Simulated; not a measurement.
# SiH3+ (triplet): wave-function methods side by side at a displaced geometry (v2), cc-pVDZ

How much of the correlation energy of SiH3+ (triplet) does each wave-function method recover here?

Method: cc-pVDZ, core rule «outside noble gas», up to 5 orbitals frozen; program: unnamed code, Gaussian basis.

Plan: UHF; CCSD(T) on ROHF; CCSD(T) on UHF; BCCD(T) on ROHF; CISD; CCSDT(Q) on ROHF; CCSDT(Q) on UHF; CASSCF and MRCISD+Q, 6 electrons in 7 orbitals; CASSCF and NEVPT4(SD), 6 electrons in 7 orbitals; CASSCF and NEVPT2, 6 electrons in 7 orbitals; Full CI.

21 further runs of the same task are left out: 2 for a known fault of the program, 8 that didn't finish, 11 set aside as unsound or not needed.

### 1 The geometry

The geometry is a PBE0/def2-TZVP stationary point (not a proven minimum) with its atoms shifted at random (size 0.100 Å).

4 atoms, charge 1, spin multiplicity 3.

Atoms are counted from 1 here; the program's logs count them from 0.

Bond lengths: Si1–H2 1.488 Å, Si1–H3 1.682 Å, H3–H4 0.798 Å. Angles: H2–Si1–H3 105.8°, Si1–H3–H4 80.3°.

In the tables R marks a restricted open-shell determinant and U an unrestricted one; 'valence' is the active space of 6 electrons in 7 orbitals; energies count from the table's Hartree-Fock row.

### 2 UHF

File in.yaml:

```yaml
crystal:
  periodic: [false, false, false]
  atoms:
    - {symbol: Si, position_ang: [0.008368, 0.070728, -0.079899]}
    - {symbol: H, position_ang: [-0.156506, -1.214045, -0.813037]}
    - {symbol: H, position_ang: [0.359435, -0.350734, 1.510569]}
    - {symbol: H, position_ang: [-0.436098, -0.406004, 1.528783]}
basis:
  gaussian: {orbitals: cc-pVDZ}
total_charge: 1
magnetization: {spin_polarized: true, initial_magnetization: 2}
hamiltonian: {xc: hf}
output: {orbitals: {seedname: orbitals}}
```

Launch:

```
> dft run in.yaml --threads 1 --pin off --events-out ev --progress --plain --max-ram 2393MiB
```

The program printed:

```text
Functional definition: HF
  name "HF"
  cite "Fock, Z. Phys. 61, 126 (1930) doi:10.1007/BF01340294"
  parent pbe
  exchange = exact_x
  correlation = 0
314 factors; integrals over basis functions are off by at most 1.2e-3 eV
mean field evaluation 1: about -7897.1491 eV, gradient 7.5e0 eV
mean field evaluation 2: about -7897.1519 eV, gradient 7.5e0 eV
mean field evaluation 4: about -7897.9871 eV, gradient 8.1e-1 eV
mean field evaluation 8: about -7898.0096 eV, gradient 2.7e-3 eV
mean field -7898.00956397 eV, -290.2464980127 hartree, gradient 1.7e-5 eV, S^2 2.005505; 0 other end points of the search recorded, 0 dependent functions left out
reference -7898.00956397 eV, -290.2464980127 hartree; 9, 7 occupied and 24, 26 virtual orbitals, 314 factors
Total energy: -7898.00956397 eV, -290.2464980127 hartree
```

It took 0.12 s on 1 thread of Arm Neoverse V2, shared host.

From the report: ⟨S²⟩ of the determinant 2.006 (pure triplet: 2.00).

### 3 CCSD(T) on ROHF

Changes to in.yaml since step 2:

```diff
@@ -10,4 +10,4 @@
 total_charge: 1
-magnetization: {spin_polarized: true, initial_magnetization: 2}
-hamiltonian: {xc: hf}
-output: {orbitals: {seedname: orbitals}}
+magnetization: {spin_polarized: false, initial_magnetization: 2}
+correlation: {method: ccsd_t, electrons: outside_noble_gas}
+output: {forces: true}
```

Same command.

The program printed (excerpt; [...] marks lines left out):

```text
Functional definition: HF
  name "HF"
  cite "Fock, Z. Phys. 61, 126 (1930) doi:10.1007/BF01340294"
  parent pbe
[...]
314 factors; integrals over basis functions are off by at most 1.2e-3 eV
[...]
mean field -7897.96144530 eV, -290.2447296841 hartree, gradient 3.8e-6 eV, S^2 2.000000; 0 other end points of the search recorded, 0 dependent functions left out
[...]
5 core orbitals not correlated: weight in the atoms' cores, before any rotation towards them, 1.000 or more for the frozen orbitals, at most 0.000 for the correlated occupied ones
reference -7897.96144530 eV, -290.2447296841 hartree; 4, 2 occupied and 24, 26 virtual orbitals, 314 factors
second order -2.04029522 eV of doubles, -0.02905166 eV of singles
cycle   1  -2.51421737 eV  change   -4.4e-1 eV  update   5.3e-2
[...]
cycle  11  -2.71334543 eV  change   -6.2e-7 eV  update   1.3e-6
perturbative correction -0.05236165 eV, -0.0019242552 hartree
[...]
Total energy: -7900.72715237 eV, -290.3463675445 hartree
Atom 0 at     0.008368     0.070728    -0.079899 Å, force    -0.147467     0.300129    -0.497212 eV/Å
Atom 1 at    -0.156506    -1.214045    -0.813037 Å, force     0.049890    -0.150022    -0.104482 eV/Å
Atom 2 at     0.359435    -0.350734     1.510569 Å, force     1.250592    -0.167117     0.437219 eV/Å
Atom 3 at    -0.436098    -0.406004     1.528783 Å, force    -1.153015     0.017009     0.164476 eV/Å
Dipole moment:    -0.003912    -0.059675     0.262500 e Å
```

It took 0.69 s on 1 thread of Arm Neoverse V2, shared host.

From the report: correlation -2.7657 eV; T1 0.024; largest double amplitude 0.04.

### 4 CCSD(T) on UHF

Changes to in.yaml since step 3:

```diff
@@ -10,3 +10,3 @@
 total_charge: 1
-magnetization: {spin_polarized: false, initial_magnetization: 2}
+magnetization: {spin_polarized: true, initial_magnetization: 2}
 correlation: {method: ccsd_t, electrons: outside_noble_gas}
```

Same command.

The program printed (excerpt; [...] marks lines left out):

```text
Functional definition: HF
  name "HF"
  cite "Fock, Z. Phys. 61, 126 (1930) doi:10.1007/BF01340294"
  parent pbe
[...]
314 factors; integrals over basis functions are off by at most 1.2e-3 eV
[...]
mean field -7898.00956397 eV, -290.2464980127 hartree, gradient 4.2e-6 eV, S^2 2.005505; 0 other end points of the search recorded, 0 dependent functions left out
5 core orbitals not correlated: weight in the atoms' cores, before any rotation towards them, 1.000 or more for the frozen orbitals, at most 0.000 for the correlated occupied ones
reference -7898.00956397 eV, -290.2464980127 hartree; 4, 2 occupied and 24, 26 virtual orbitals, 314 factors
second order -2.02881364 eV of doubles, -0.00000000 eV of singles
cycle   1  -2.47047337 eV  change   -4.4e-1 eV  update   5.2e-2
[...]
cycle  11  -2.66684584 eV  change   -8.4e-7 eV  update   1.5e-6
perturbative correction -0.05129688 eV, -0.0018851257 hartree
[...]
Total energy: -7900.72770669 eV, -290.3463879154 hartree
Atom 0 at     0.008368     0.070728    -0.079899 Å, force    -0.147373     0.301187    -0.497261 eV/Å
Atom 1 at    -0.156506    -1.214045    -0.813037 Å, force     0.049804    -0.150832    -0.104744 eV/Å
Atom 2 at     0.359435    -0.350734     1.510569 Å, force     1.250391    -0.167294     0.437406 eV/Å
Atom 3 at    -0.436098    -0.406004     1.528783 Å, force    -1.152823     0.016939     0.164599 eV/Å
Dipole moment:    -0.003912    -0.059681     0.262487 e Å
```

Run time: 0.69 s. Hardware: 1 thread of Arm Neoverse V2, shared host.

From the report: ⟨S²⟩ of the determinant 2.006 (pure triplet: 2.00); correlation -2.7181 eV; T1 0.018; largest double amplitude 0.04.

### 5 BCCD(T) on ROHF

Changes to in.yaml since step 4:

```diff
@@ -10,4 +10,3 @@
 total_charge: 1
-magnetization: {spin_polarized: true, initial_magnetization: 2}
-correlation: {method: ccsd_t, electrons: outside_noble_gas}
-output: {forces: true}
+magnetization: {spin_polarized: false, initial_magnetization: 2}
+correlation: {method: bccd_t, electrons: outside_noble_gas}
```

Launched as before.

The program printed (excerpt; [...] marks lines left out):

```text
Functional definition: HF
  name "HF"
  cite "Fock, Z. Phys. 61, 126 (1930) doi:10.1007/BF01340294"
  parent pbe
[...]
314 factors; integrals over basis functions are off by at most 1.2e-3 eV
[...]
mean field -7897.96144530 eV, -290.2447296841 hartree, gradient 3.8e-6 eV, S^2 2.000000; 0 other end points of the search recorded, 0 dependent functions left out
[...]
5 core orbitals not correlated: weight in the atoms' cores, before any rotation towards them, 1.000 or more for the frozen orbitals, at most 0.000 for the correlated occupied ones
reference -7897.96144530 eV, -290.2447296841 hartree; 4, 2 occupied and 24, 26 virtual orbitals, 314 factors
second order -2.04029522 eV of doubles, -0.02905166 eV of singles
cycle   1  -2.52491985 eV  change   -4.6e-1 eV  update   5.3e-2
[...]
cycle  11  -2.71238203 eV  change   -9.6e-7 eV  update   2.2e-6
perturbative correction -0.05350610 eV, -0.0019663130 hartree
Total energy: -7900.72733343 eV, -290.3463741982 hartree
```

Wall time 0.33 s (1 thread of Arm Neoverse V2, shared host).

From the report: correlation -2.7659 eV; largest double amplitude 0.04.

### 6 CISD

Changes to in.yaml since step 5:

```diff
@@ -11,2 +11,2 @@
 magnetization: {spin_polarized: false, initial_magnetization: 2}
-correlation: {method: bccd_t, electrons: outside_noble_gas}
+correlation: {active_space: {ras: {orbitals: [2, 2, 24], electrons: 6, max_holes: 2, max_particles: 2}, fixed_orbitals: true}}
```

Same command.

The program printed:

```text
Functional definition: HF
  name "HF"
  cite "Fock, Z. Phys. 61, 126 (1930) doi:10.1007/BF01340294"
  parent pbe
  exchange = exact_x
  correlation = 0
314 factors; integrals over basis functions are off by at most 1.2e-3 eV
mean field evaluation 1: about -7897.1220 eV, gradient 8.5e0 eV
mean field evaluation 2: about -7897.1246 eV, gradient 8.5e0 eV
mean field evaluation 4: about -7897.9484 eV, gradient 7.6e-1 eV
mean field evaluation 8: about -7897.9614 eV, gradient 2.2e-3 eV
mean field -7897.96144530 eV, -290.2447296841 hartree, gradient 3.8e-6 eV, S^2 2.000000; 0 other end points of the search recorded, 0 dependent functions left out
reference -7897.96144530 eV, -290.2447296841 hartree; 9, 7 occupied and 24, 26 virtual orbitals, 314 factors
state -7900.61105628 eV, -290.3421010919 hartree
Total energy: -7900.61105628 eV, -290.3421010919 hartree
```

Run time: 0.3 s. Hardware: 1 thread of Arm Neoverse V2, shared host.

From the report: 23,248 determinants.

### 7 CCSDT(Q) on ROHF

Changes to in.yaml since step 6:

```diff
@@ -11,2 +11,2 @@
 magnetization: {spin_polarized: false, initial_magnetization: 2}
-correlation: {active_space: {ras: {orbitals: [2, 2, 24], electrons: 6, max_holes: 2, max_particles: 2}, fixed_orbitals: true}}
+correlation: {method: ccsdt_q, electrons: outside_noble_gas}
```

Same command.

The program printed (excerpt; [...] marks lines left out):

```text
Functional definition: HF
  name "HF"
  cite "Fock, Z. Phys. 61, 126 (1930) doi:10.1007/BF01340294"
  parent pbe
[...]
612 factors; integrals over basis functions are off by at most 1.9e-7 eV
[...]
mean field -7897.96147441 eV, -290.2447307539 hartree, gradient 3.8e-6 eV, S^2 2.000000; 0 other end points of the search recorded, 0 dependent functions left out
[...]
5 core orbitals not correlated: weight in the atoms' cores, before any rotation towards them, 1.000 or more for the frozen orbitals, at most 0.000 for the correlated occupied ones
reference -7897.96147441 eV, -290.2447307539 hartree; 4, 2 occupied and 24, 26 virtual orbitals, 612 factors
second order -2.04031029 eV of doubles, -0.02905175 eV of singles
cycle   1  -2.51420506 eV  change   -4.4e-1 eV  update   5.6e-2
[...]
cycle  15  -2.78303453 eV  change   -6.5e-8 eV  update   1.6e-7
perturbative correction -0.00097420 eV, -0.0000358013 hartree
Total energy: -7900.74548314 eV, -290.3470411878 hartree
```

It took 2.6 s on 1 thread of Arm Neoverse V2, shared host.

From the report: correlation -2.7840 eV; T1 0.026; largest double amplitude 0.04.

### 8 CCSDT(Q) on UHF

Changes to in.yaml since step 7:

```diff
@@ -10,3 +10,3 @@
 total_charge: 1
-magnetization: {spin_polarized: false, initial_magnetization: 2}
+magnetization: {spin_polarized: true, initial_magnetization: 2}
 correlation: {method: ccsdt_q, electrons: outside_noble_gas}
```

The command is unchanged.

The program printed (excerpt; [...] marks lines left out):

```text
Functional definition: HF
  name "HF"
  cite "Fock, Z. Phys. 61, 126 (1930) doi:10.1007/BF01340294"
  parent pbe
[...]
612 factors; integrals over basis functions are off by at most 1.9e-7 eV
[...]
mean field -7898.00959330 eV, -290.2464990905 hartree, gradient 4.1e-6 eV, S^2 2.005505; 0 other end points of the search recorded, 0 dependent functions left out
5 core orbitals not correlated: weight in the atoms' cores, before any rotation towards them, 1.000 or more for the frozen orbitals, at most 0.000 for the correlated occupied ones
reference -7898.00959330 eV, -290.2464990905 hartree; 4, 2 occupied and 24, 26 virtual orbitals, 612 factors
second order -2.02882849 eV of doubles, -0.00000000 eV of singles
cycle   1  -2.47046116 eV  change   -4.4e-1 eV  update   5.5e-2
[...]
cycle  14  -2.73540884 eV  change    6.7e-7 eV  update   3.5e-7
perturbative correction -0.00101243 eV, -0.0000372061 hartree
Total energy: -7900.74601456 eV, -290.3470607172 hartree
```

Run time: 2.3 s. Hardware: 1 thread of Arm Neoverse V2, shared host.

From the report: ⟨S²⟩ of the determinant 2.006 (pure triplet: 2.00); correlation -2.7364 eV; T1 0.019; largest double amplitude 0.04.

(Continued in part 2 of 2.)
